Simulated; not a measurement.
According to the unnamed program at the r²SCAN+D4 level (PAW), WSe2 in the hexagonal phase (P6_3/mmc; W on 2d, Se on 4f) relaxes to a = 3.303 Å, c = 13.227 Å. W has 6 nearest neighbours from 2.53 Å (trigonal prismatic); Se has 3 nearest neighbours from 2.53 Å (trigonal pyramidal). Its formation energy from the elements is -0.62 eV/atom, with no fitted shifts.

It is gapped at this level: 1.17 eV (indirect). The valence maximum lies at Γ and the conduction minimum on the K–Γ line, 46 % of the way from K (6 equivalent valleys). The screened hybrid HSE06 puts the gap at 1.53 eV. Gap from r²SCAN+D4 with spin–orbit coupling: 1.09 eV. Electrons at the band edge weigh 0.47, 0.47, 0.58 mₑ (principal values). The hole mass is 0.80, 0.80, 0.95 mₑ (principal values).

The bulk modulus is 34.7 GPa. The relaxed-ion elastic constants in GPa are C11 = 200, C12 = 41.6, C13 = 9.3, C33 = 43.1, C44 = 14.3. The elastic constants imply a Debye temperature near 238 K. Perturbation theory gives ε∞ = 14.4 (xx = yy), 6.13 (zz). Letting the ions move raises it to ε0 = 14.5 (xx = yy), 6.16 (zz). Born charges are W -0.91, Se +0.46 e. Without the LO–TO term the highest mode at Γ lies at 310 cm⁻¹. Bader charges are W +1.18, Se -0.59 e.

Measured, for comparison: gap (eV) 1.20 [bulk 2H; room temperature; as given in Carlos M. O. Bastos, Rafael Besse, Juarez L. F. Da Silva et al., Physical Review Materials (2019), arXiv:1903.08112] against 1.17 (1.09 with spin–orbit coupling); HSE06 1.53; a (Å) 3.282 [room temperature; 300 K; as given in arXiv:1605.07067] against 3.303; c (Å) 12.960 [room temperature; 300 K; as given in arXiv:1605.07067] against 13.227. The calculation is for a static lattice.

The cell was relaxed with r²SCAN+D4 under the symmetry of its start; of distortions, only those at the zone centre were tested. No spin polarisation was allowed. The references are the lowest solids computed at this level, not always the standard phases. Spin–orbit coupling is left out wherever it is not named.

Potentials: the later of the program's two PAW sets.
